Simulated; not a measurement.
ZnAu (CsCl type, Pm-3m), DFT-PBEsol with PAW potentials, all energies at zero smearing, with the estimated change up to a 700 eV cutoff added, with one set of potentials and settings (totals compare only within such a set). Cell of 2 atoms (1 Au, 1 Zn): -16288.454 eV.

```
element                reference phase  E (eV/atom)
-------  -----------------------------  -----------
Au          Fm-3m, 1 atoms in the cell  -13007.0999
Zn       P6_3/mmc, 2 atoms in the cell   -3280.9077
```

Formation energy per atom, worked out: (-16288.454 − 1×(-13007.0999) − 1×(-3280.9077))/2 = -0.223 eV/atom (-22 kJ per mol of atoms), at 0 K, without zero-point energy or fitted corrections.

Measured, for comparison: ΔH_f (eV/atom) -0.23 [temperature not stated; as given in Niraj K. Nepal, Santosh Adhikari, Bimal Neupane et al., Physical review. B. (2020), arXiv:2007.11150] against -0.22. The calculation is for a static lattice.

The cell was relaxed with PBEsol under the symmetry of its start; of distortions, only those at the zone centre were tested. The references are the lowest solids computed at this level, not always the standard phases. Scalar-relativistic: spin–orbit coupling is off unless named, which matters more the heavier the elements.

Potentials: the later of the program's two PAW sets.
